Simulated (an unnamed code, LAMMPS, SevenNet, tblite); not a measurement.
How well does each level of theory give the bulk modulus of rock-salt LiBr?

Reference value: 26.3 GPa (measured, 4 K, zero-point motion not removed; as tabulated in Doll and Stoll (1998), arXiv:cond-mat/9801031).

| level (code) | value (GPa) | cell (Å³/atom) |
|---|---|---|
| ionic model catlow1977 (shell model, LAMMPS) | 32.8 | 19.61 |
| IPEA1-xTB (tblite) | 56.0 | 18.42 |
| SevenNet-l3i5 | 27.4 | 20.98 |
| LDA (unnamed code) | ? | 18.72 |
| PBE (unnamed code) | 25.7 | 20.92 |
| PBEsol (unnamed code) | ? | 19.80 |
| B3LYP (VWN-RPA form) (unnamed code) | 24.7 | 21.51 |
| HSE06 (unnamed code) | ? | 20.50 |
| Hartree–Fock (unnamed code) | 22.6 | 22.79 |

### Question
Complete the blanks.

### Answer

- LDA (unnamed code), value (GPa): 33.3
- PBEsol (unnamed code), value (GPa): 28.8
- HSE06 (unnamed code), value (GPa): 27.0

Differences against the reference: ionic model catlow1977 +25 %, IPEA1-xTB +113 %, SevenNet-l3i5 +4.2 %, LDA +27 %, PBE -2.3 %, PBEsol +9.5 %, B3LYP (VWN-RPA form) -6.1 %, HSE06 +2.7 %, Hartree–Fock -14.1 %.

Leaving aside IPEA1-xTB (doubt noted below): Once the reference is moved by up to 5.3 % (a margin picked here for doubts on the reference and the settings, and for temperature and zero-point motion) and values within 1.7 % count as equal, the nearest can be PBE (-2.3 %), HSE06 (+2.7 %), SevenNet-l3i5 (+4.2 %) or B3LYP (VWN-RPA form) (-6.1 %). Farthest off among them: LDA (+27 %).

The reference isn't brought to a static lattice, while the calculations are for one, so the differences are not the levels' errors alone.  IPEA1-xTB: this parameter set was refitted to ionisation energies, not structures. IPEA1-xTB: the run uses a supercell at the zone centre in place of a k mesh. Each level is taken at its own relaxed cell. Cutoffs and k meshes differ between the levels. The unnamed code's density-functional and Hartree–Fock values are scalar-relativistic unless marked +SOC, with PAW data made under PBE.

Empirical potentials (ionic model catlow1977) are fitted to chosen data: where that held the value shown, agreement is built in, and what lay outside the fit can be far off. Machine-learned potentials (SevenNet-l3i5) are trained on DFT data: a solid inside that data is no test of them.

Differences are worked out from the printed values.
